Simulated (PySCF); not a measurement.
# Difluorodisulfane (S₂F₂): electronic excitations at several levels of theory

How much do the electronic excitations of Difluorodisulfane (S₂F₂) (`FSSF`) depend on the level of theory, and what does each level cost?

Computed with PySCF 2.14.0, with density-fitted response routines of our own, on a single molecule in the gas phase. Atoms are numbered from 0 throughout.

**Experimental background.**

From NIST CCCBDB Release 22 (SRD 101), experimental dipoles, for the gas: dipole moment 1.45 D.

How close the calculation comes is told below.

### 1 Starting geometry

4 atoms, charge 0, multiplicity 1; geometry from: MMFF94s. The atoms were then displaced at random by about 0.03 Å, so the start is not that level's minimum.

Bonds of the start (Å): F0–S1 1.52, S1–S2 2.00, S2–F3 1.68.

### 2 Relaxing the molecule at PBE0-D3(BJ)/def2-SVP

The job: settings as JSON, then the geometry in Å.

```
{"job": {"xc": "PBE0", "basis": "def2-SVP", "d3": "d3bj", "grid": 1, "shake": 0.03, "kind": "geom"}, "charge": 0, "multiplicity": 1}
F     -1.572490     0.482140     0.116080
S     -0.823240    -0.595190    -0.648900
S      0.766950    -0.607870     0.569890
F      1.712070     0.630480    -0.067530
```

Run with:

```bash
$ OMP_NUM_THREADS=1 python probes_run.py task.json out
```

The driver reads the jobs from task.json and runs them one after another.

The program printed:

```text
step   0  E = -995.12107354  max force = 0.067395
step   1  E = -995.13813819  max force = 0.016279
step   2  E = -995.13863180  max force = 0.010217
step   3  E = -995.14020547  max force = 0.004818
step   4  E = -995.14026870  max force = 0.001722
step   5  E = -995.14027430  max force = 0.000542
step   6  E = -995.14027452  max force = 0.000253
optimisation converged
```

It took 6.3 s on 1 thread of Arm Neoverse V2, shared host; peak memory 0.28 GiB.

Step by step:

```csv
step,energy from step 0 (eV),largest force component (eV/Å)
0,0.0000,3.4656
1,-0.4644,0.8371
2,-0.4778,0.5254
3,-0.5206,0.2478
4,-0.5223,0.0885
5,-0.5225,0.0279
6,-0.5225,0.0130
```

Distances of close pairs at the start and the end, largest changes first:

```csv
bond,before (Å),after (Å),change (Å)
F0–S1,1.519,1.647,+0.129
S1–S2,2.004,1.923,-0.080
S2–F3,1.683,1.649,-0.034
```

The end geometry stands in the next job.

```csv
at the end point,value
point group (found at 0.08 Å tolerance),C2
"rotational constants (GHz, main isotopes)","10.981, 2.718, 2.526"
dipole moment (D),1.69
```

### 3 TDDFT and polarisability: PBE0/aug-cc-pVDZ

The job: settings as JSON, then the geometry in Å.

```
{"job": {"kind": "uv", "xc": "PBE0", "basis": "aug-cc-pVDZ"}, "charge": 0, "multiplicity": 1}
F     -1.793401     0.524750     0.241226
S     -0.807842    -0.536766    -0.543668
S      0.846788    -0.627491     0.432579
F      1.837746     0.549067    -0.160597
```

Method: TDDFT PBE0/aug-cc-pVDZ, vertical, gas phase, core orbitals frozen in the response.

The program printed:

```text
coarse grid: 5424 points
cycle   1  E = -995.5226115213  dE =  5.960e-01  |g| = 6.079e-01  |ddm| = 3.392e+00
cycle   2  E = -995.3128903241  dE =  2.097e-01  |g| = 1.253e+00  |ddm| = 2.025e+00
cycle   3  E = -995.5937725847  dE = -2.809e-01  |g| = 5.511e-02  |ddm| = 1.298e+00
cycle   4  E = -995.5944366264  dE = -6.640e-04  |g| = 1.941e-02  |ddm| = 1.202e-01
cycle   5  E = -995.5945311014  dE = -9.448e-05  |g| = 2.873e-03  |ddm| = 2.825e-02
cycle   6  E = -995.5945335658  dE = -2.464e-06  |g| = 1.035e-03  |ddm| = 4.992e-03
final grid: 46704 points
cycle   7  E = -995.6022091157  dE = -1.082e-05  |g| = 2.724e-03  |ddm| = 3.909e-02
cycle   8  E = -995.6022077254  dE =  1.390e-06  |g| = 3.831e-03  |ddm| = 1.153e-02
cycle   9  E = -995.6022107451  dE = -3.020e-06  |g| = 9.468e-04  |ddm| = 6.099e-03
cycle  10  E = -995.6022109360  dE = -1.909e-07  |g| = 9.279e-05  |ddm| = 1.610e-03
cycle  11  E = -995.6022109377  dE = -1.734e-09  |g| = 5.742e-05  |ddm| = 2.250e-04
cycle  12  E = -995.6022109384  dE = -7.440e-10  |g| = 2.244e-05  |ddm| = 1.159e-04
converged SCF energy = -995.6022109384

Static polarisability (au): isotropic 44.022, principal 35.196 36.634 60.235

Singlet excitations
state   eV       nm        f      main configurations
  1   4.9125    252.4   0.00006   H->L+1 0.55, H-1->L 0.44
  2   5.0217    246.9   0.00071   H->L 0.57, H-1->L+1 0.41
  3   5.3695    230.9   0.00294   H-1->L 0.55, H->L+1 0.45
  4   6.0438    205.1   0.05498   H-1->L+1 0.34, H->L 0.31, H->L+2 0.24
  5   6.5321    189.8   0.02850   H->L+2 0.52, H-2->L 0.38
  6   6.5474    189.4   0.00074   H-1->L+2 0.93
  7   6.8840    180.1   0.00474   H-2->L+1 0.94
  8   6.9718    177.8   0.10644   H-2->L 0.52, H->L+2 0.18, H-1->L+1 0.12
  9   8.1283    152.5   0.05449   H->L+3 0.97
 10   8.2415    150.4   0.06916   H-1->L+3 0.97

Triplet excitations (Tamm-Dancoff, eV): 3.9605 4.1999 4.5288 4.6324
```

Wall time 3.8 s (1 thread of Arm Neoverse V2, shared host); peak memory 0.4 GiB.

The orbitals next to the gap, with their largest atomic shares:

```csv
orbital,eV,atoms
HOMO−3,-12.55,"F3 39 %, F0 38 %, S1 12 %"
HOMO−2,-10.32,"S1 32 %, S2 32 %, F3 18 %"
HOMO−1,-8.73,"S2 38 %, S1 38 %, F3 12 %"
HOMO,-8.59,"S1 40 %, S2 39 %, F0 11 %"
LUMO,-1.94,"S2 40 %, S1 39 %, F3 11 %"
LUMO+1,-1.81,"S1 40 %, S2 39 %, F0 11 %"
LUMO+2,-0.60,"S1 47 %, S2 47 %"
```

With each of the 10 states as a Gaussian band of 0.4 eV half-width at 1/e, the curve within the window shown has maxima at 201 nm (ε 2,600), 179 nm (ε 4,900), 151 nm (ε 4,900) L/(mol cm). Beyond the last state computed it falls off for lack of states. The curve at chosen wavelengths:

```
 nm  ε (L/mol/cm)
145          2355
151          4906
156          3365
162          1078
168          1719
173          3681
179          4910
185          3992
190          3010
196          2605
202          2617
207          2383
213          1696
219           959
225           481
230           282
236           174
242           120
247            89
253            59
259            36
264            23
270            13
276             7
281             4
287             2
```

Ground-state properties from the same run:

```csv
property,computed,measured
dipole moment (D),1.46,1.45
polarisability (Å³),6.52,–
HOMO–LUMO gap (eV),6.64,–
−ε(HOMO) (eV),8.59,–
```

Measured: gas; NIST CCCBDB Release 22 (SRD 101), experimental dipoles.

### 4 Ultraviolet spectrum: PBE0/aug-cc-pVTZ

The job: settings as JSON, then the geometry in Å.

```
{"job": {"kind": "uv", "xc": "PBE0", "basis": "aug-cc-pVTZ"}, "charge": 0, "multiplicity": 1}
F     -1.793401     0.524750     0.241226
S     -0.807842    -0.536766    -0.543668
S      0.846788    -0.627491     0.432579
F      1.837746     0.549067    -0.160597
```

With the program's defaults for keys left out, this is: TDDFT PBE0/aug-cc-pVTZ, vertical, gas phase, core orbitals frozen in the response.

The program printed:

```text
coarse grid: 5424 points
cycle   1  E = -995.6013988888  dE =  5.758e-01  |g| = 6.826e-01  |ddm| = 3.104e+00
cycle   2  E = -995.3529035163  dE =  2.485e-01  |g| = 1.417e+00  |ddm| = 1.815e+00
cycle   3  E = -995.6807270644  dE = -3.278e-01  |g| = 6.194e-02  |ddm| = 1.218e+00
cycle   4  E = -995.6814561463  dE = -7.291e-04  |g| = 2.553e-02  |ddm| = 1.022e-01
cycle   5  E = -995.6816068279  dE = -1.507e-04  |g| = 3.526e-03  |ddm| = 2.841e-02
cycle   6  E = -995.6816099402  dE = -3.112e-06  |g| = 1.339e-03  |ddm| = 5.041e-03
final grid: 46704 points
cycle   7  E = -995.6938398500  dE = -2.499e-05  |g| = 3.858e-03  |ddm| = 4.304e-02
cycle   8  E = -995.6938383046  dE =  1.545e-06  |g| = 4.588e-03  |ddm| = 8.718e-03
cycle   9  E = -995.6938418620  dE = -3.557e-06  |g| = 1.596e-03  |ddm| = 6.227e-03
cycle  10  E = -995.6938423172  dE = -4.552e-07  |g| = 1.611e-04  |ddm| = 1.804e-03
cycle  11  E = -995.6938423225  dE = -5.283e-09  |g| = 8.081e-05  |ddm| = 2.665e-04
cycle  12  E = -995.6938423237  dE = -1.236e-09  |g| = 3.420e-05  |ddm| = 1.261e-04
cycle  13  E = -995.6938423239  dE = -2.274e-10  |g| = 6.235e-06  |ddm| = 4.098e-05
converged SCF energy = -995.6938423239

Static polarisability (au): isotropic 44.881, principal 36.195 37.525 60.923

Singlet excitations
state   eV       nm        f      main configurations
  1   4.8888    253.6   0.00013   H->L+1 0.55, H-1->L 0.43
  2   4.9997    248.0   0.00091   H->L 0.56, H-1->L+1 0.42
  3   5.3433    232.0   0.00225   H-1->L 0.56, H->L+1 0.44
  4   6.0328    205.5   0.05789   H-1->L+1 0.34, H->L 0.32, H->L+2 0.23
  5   6.5127    190.4   0.02507   H->L+2 0.51, H-2->L 0.41
  6   6.5431    189.5   0.00021   H-1->L+2 0.92
  7   6.8503    181.0   0.00452   H-2->L+1 0.92
  8   6.9379    178.7   0.10487   H-2->L 0.49, H->L+2 0.20, H-1->L+1 0.12
  9   7.9340    156.3   0.05190   H->L+3 0.97
 10   8.0481    154.1   0.06613   H-1->L+3 0.97

Triplet excitations (Tamm-Dancoff, eV): 3.9326 4.1811 4.4822 4.5910
```

It took 8.8 s on 1 thread of Arm Neoverse V2, shared host; peak memory 0.69 GiB.

In short: HOMO -8.57 eV, LUMO -1.93 eV; lowest singlet 4.89 eV.

### 5 TDDFT and polarisability: PBE0/def2-TZVPD

The job: settings as JSON, then the geometry in Å.

```
{"job": {"kind": "uv", "xc": "PBE0", "basis": "def2-TZVPD"}, "charge": 0, "multiplicity": 1}
F     -1.793401     0.524750     0.241226
S     -0.807842    -0.536766    -0.543668
S      0.846788    -0.627491     0.432579
F      1.837746     0.549067    -0.160597
```

With the program's defaults for keys left out, this is: TDDFT PBE0/def2-TZVPD, vertical, gas phase, core orbitals frozen in the response.

The program printed:

```text
coarse grid: 5424 points
cycle   1  E = -995.6087500746  dE =  5.657e-01  |g| = 6.942e-01  |ddm| = 1.808e+00
cycle   2  E = -995.3534810637  dE =  2.553e-01  |g| = 1.432e+00  |ddm| = 1.011e+00
cycle   3  E = -995.6889223306  dE = -3.354e-01  |g| = 7.082e-02  |ddm| = 6.572e-01
cycle   4  E = -995.6898092897  dE = -8.870e-04  |g| = 2.663e-02  |ddm| = 7.115e-02
cycle   5  E = -995.6899666086  dE = -1.573e-04  |g| = 3.994e-03  |ddm| = 1.999e-02
cycle   6  E = -995.6899703518  dE = -3.743e-06  |g| = 1.316e-03  |ddm| = 3.582e-03
final grid: 46704 points
cycle   7  E = -995.6997142060  dE = -2.514e-05  |g| = 5.016e-03  |ddm| = 2.089e-02
cycle   8  E = -995.6997108068  dE =  3.399e-06  |g| = 6.156e-03  |ddm| = 6.520e-03
cycle   9  E = -995.6997165560  dE = -5.749e-06  |g| = 1.927e-03  |ddm| = 4.237e-03
cycle  10  E = -995.6997171733  dE = -6.173e-07  |g| = 1.855e-04  |ddm| = 1.100e-03
cycle  11  E = -995.6997171789  dE = -5.621e-09  |g| = 1.086e-04  |ddm| = 2.033e-04
cycle  12  E = -995.6997171814  dE = -2.469e-09  |g| = 3.565e-05  |ddm| = 9.682e-05
cycle  13  E = -995.6997171816  dE = -2.588e-10  |g| = 6.492e-06  |ddm| = 2.500e-05
converged SCF energy = -995.6997171816

Static polarisability (au): isotropic 45.170, principal 36.507 37.801 61.203

Singlet excitations
state   eV       nm        f      main configurations
  1   4.8467    255.8   0.00014   H->L+1 0.56, H-1->L 0.43
  2   4.9620    249.9   0.00095   H->L 0.55, H-1->L+1 0.42
  3   5.2901    234.4   0.00181   H-1->L 0.56, H->L+1 0.43
  4   6.0105    206.3   0.05884   H-1->L+1 0.33, H->L 0.32, H->L+2 0.23
  5   6.4720    191.6   0.02570   H->L+2 0.50, H-2->L 0.41
  6   6.5018    190.7   0.00018   H-1->L+2 0.92
  7   6.8135    182.0   0.00444   H-2->L+1 0.92
  8   6.8935    179.9   0.10129   H-2->L 0.50, H->L+2 0.20, H-1->L+1 0.12
  9   7.8738    157.5   0.05133   H->L+3 0.96
 10   7.9834    155.3   0.06373   H-1->L+3 0.96

Triplet excitations (Tamm-Dancoff, eV): 3.8929 4.1504 4.4226 4.5359
```

Run time: 7.4 s. Hardware: 1 thread of Arm Neoverse V2, shared host; peak memory 0.64 GiB.

This run: HOMO -8.56 eV, LUMO -1.96 eV; lowest singlet 4.85 eV.

### 6 Ultraviolet spectrum: PBE0/6-31+G*

The job: settings as JSON, then the geometry in Å.

```
{"job": {"kind": "uv", "xc": "PBE0", "basis": "6-31+G*"}, "charge": 0, "multiplicity": 1}
F     -1.793401     0.524750     0.241226
S     -0.807842    -0.536766    -0.543668
S      0.846788    -0.627491     0.432579
F      1.837746     0.549067    -0.160597
```

With the program's defaults for keys left out, this is: TDDFT PBE0/6-31+G*, vertical, gas phase, core orbitals frozen in the response.

The program printed:

```text
coarse grid: 5424 points
cycle   1  E = -995.4849809815  dE =  5.921e-01  |g| = 5.968e-01  |ddm| = 2.735e+00
cycle   2  E = -995.2949094550  dE =  1.901e-01  |g| = 1.204e+00  |ddm| = 1.289e+00
cycle   3  E = -995.5555697547  dE = -2.607e-01  |g| = 5.211e-02  |ddm| = 8.473e-01
cycle   4  E = -995.5562059948  dE = -6.362e-04  |g| = 1.712e-02  |ddm| = 1.017e-01
cycle   5  E = -995.5562773215  dE = -7.133e-05  |g| = 2.418e-03  |ddm| = 2.795e-02
cycle   6  E = -995.5562789370  dE = -1.616e-06  |g| = 1.160e-03  |ddm| = 4.838e-03
final grid: 46704 points
cycle   7  E = -995.5298510157  dE = -9.819e-06  |g| = 2.958e-03  |ddm| = 2.668e-02
cycle   8  E = -995.5298493472  dE =  1.668e-06  |g| = 4.184e-03  |ddm| = 8.335e-03
cycle   9  E = -995.5298530016  dE = -3.654e-06  |g| = 1.006e-03  |ddm| = 5.175e-03
cycle  10  E = -995.5298532333  dE = -2.317e-07  |g| = 7.522e-05  |ddm| = 1.278e-03
cycle  11  E = -995.5298532345  dE = -1.247e-09  |g| = 4.232e-05  |ddm| = 1.724e-04
cycle  12  E = -995.5298532350  dE = -4.507e-10  |g| = 1.826e-05  |ddm| = 8.257e-05
converged SCF energy = -995.5298532350

Static polarisability (au): isotropic 39.744, principal 30.156 31.400 57.677

Singlet excitations
state   eV       nm        f      main configurations
  1   4.8979    253.1   0.00020   H->L+1 0.56, H-1->L 0.42
  2   5.0355    246.2   0.00137   H->L 0.56, H-1->L+1 0.41
  3   5.3669    231.0   0.00311   H-1->L 0.56, H->L+1 0.43
  4   6.0358    205.4   0.04703   H-1->L+1 0.31, H->L 0.30, H->L+2 0.29
  5   6.5313    189.8   0.00906   H-1->L+2 0.70, H->L+2 0.14, H-2->L 0.10
  6   6.5365    189.7   0.02460   H->L+2 0.36, H-2->L 0.29, H-1->L+2 0.26
  7   6.8879    180.0   0.00665   H-2->L+1 0.95
  8   6.9934    177.3   0.10669   H-2->L 0.51, H->L+2 0.16, H-2->L+2 0.13
  9   7.9848    155.3   0.05347   H->L+3 0.98
 10   8.1110    152.9   0.07047   H-1->L+3 0.98

Triplet excitations (Tamm-Dancoff, eV): 3.9280 4.1766 4.5633 4.6936
```

Wall time 2.7 s (1 thread of Arm Neoverse V2, shared host); peak memory 0.38 GiB.

Key values: HOMO -8.68 eV, LUMO -2.04 eV; lowest singlet 4.90 eV.

### 7 Comparing the runs: electronic excitations

Excitations and ground-state properties, with basis size and wall time:

```csv
run,lowest singlet (eV),brightest (eV),f,gap (eV),α (Å³),μ (D),functions,time
PBE0/aug-cc-pVDZ,4.91,6.97,0.106,6.64,6.52,1.46,100,3.8 s
PBE0/aug-cc-pVTZ,4.89,6.94,0.105,6.64,6.65,1.45,192,8.8 s
PBE0/def2-TZVPD,4.85,6.89,0.101,6.60,6.69,1.43,172,7.4 s
PBE0/6-31+G*,4.90,6.99,0.107,6.63,5.89,1.67,80,2.7 s
```

Measured dipole: 1.45 D (gas; NIST CCCBDB Release 22 (SRD 101), experimental dipoles).

### 8 Outcome

| quantity | value |
| --- | --- |
| point group | C2 |
| rotational constants (main isotopes) | 10.98, 2.72, 2.53 GHz |
| lowest singlet (PBE0/aug-cc-pVDZ) | 4.91 eV (252 nm), f = 0.000 |
| brightest single state of those computed | state 8, 6.97 eV, f = 0.106 |
| lowest triplet | 3.96 eV |
| range of the lowest singlet | 4.85 to 4.91 eV |

In words: Single values in the summary come from the first run of each kind that ended normally (PBE0/aug-cc-pVDZ), which need not be the best level. The start was shaken at random, so part of the energy gained undoes that. Relaxing lowered the energy by 0.522 eV in 6 steps; the close pair that moved most is F0–S1, from 1.519 to 1.647 Å. No frequency check was run at this level, so the end point may be a saddle. The first singlet state (HOMO→LUMO+1 0.55, HOMO−1→LUMO 0.44) lies at 4.91 eV and is dark; of the 10 states computed, the strongest absorption comes from state 8 at 6.97 eV (the last state computed is bright too, and its partners may lie past the list). The lowest triplet lies 0.95 eV below the lowest singlet (triplets in Tamm-Dancoff, singlets in full TDDFT). The dipole moment, 1.46 D, compares with 1.45 D measured. The lowest singlet runs from 4.85 eV (PBE0/def2-TZVPD) to 4.91 eV (PBE0/aug-cc-pVDZ), while the orbital gap spans 6.60 to 6.64 eV. The lowest state need not be the same one in every run. For the measured dipole, PBE0/aug-cc-pVTZ misses least (0.00 D, 8.8 s) and PBE0/6-31+G* most (0.22 D, 2.7 s). One molecule ranks no method: errors cancel, and vibration and temperature are missing from all runs.
